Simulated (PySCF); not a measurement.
# UB3LYP/def2-TZVP run of O2

We compute a geometry optimisation of O2. Input form: a Python script.

Program for the calculation: PySCF 2.14.0.

3 further runs of the same task are left out: 3 set aside as unsound or not needed. Runs told in other sessions of the task aren't counted.

## (1) Starting point

O2 has 2 atoms, charge 0, and is taken as a triplet. The run starts from this shape.

Bond lengths: O1–O2 1.246 Å.

## (2) A geometry optimisation at UB3LYP/def2-TZVP

File calc.py:

```python
# O2
from pyscf import gto, dft
from pyscf.geomopt.geometric_solver import kernel as optimise

system = gto.M(
    atom='''
O      0.000000     0.000000     0.622980
O      0.000000     0.000000    -0.622980
''',
    max_memory=2480,
    basis='def2-tzvp',
    spin=2,
    verbose=4,
)

mf = dft.UKS(system, xc='b3lyp')
mf.max_cycle = 100
converged, mol_eq = optimise(mf, maxsteps=100)
print('converged:', converged)
print(mol_eq.tostring())

mf.reset(mol_eq)
system = mol_eq
mf.kernel()
energy = mf.e_tot
print(f'total energy: {energy:.8f} hartree')
```

Started as:

```bash
$ OMP_NUM_THREADS=1 python calc.py
```

Q: Predict the results. Wanted: total energy at the end; dipole moment; HOMO energy; LUMO energy; bond length; ⟨S²⟩.

**Answer.** As computed:

Level: UB3LYP/def2-TZVP.

| quantity | value |
| --- | --- |
| total energy at the end | -150.38976 Eh |
| dipole moment | 0.00 D |
| HOMO energy (highest over α and β) | -8.63 eV |
| LUMO energy (lowest over α and β) | -3.34 eV |
| bond length | 1.204 Å |
| ⟨S²⟩ | 2.009 |

What this shows: At the final geometry: Bond lengths: O1–O2 1.204 Å. The optimisation took 4 steps and changed the energy by -0.062 eV. The measured bond length is 1.208 Å (Huber and Herzberg, Constants of Diatomic Molecules); the computed value is 0.003 Å (0.3 %) too low.

**Sources of the measured values.**

From Huber and Herzberg, Constants of Diatomic Molecules, for the gas: bond length 1.20752 Å.

The PySCF run behind this (2 atoms in its input) took 20 s of wall time on one thread of Intel Xeon at 2.3 GHz. The host was shared with other jobs.
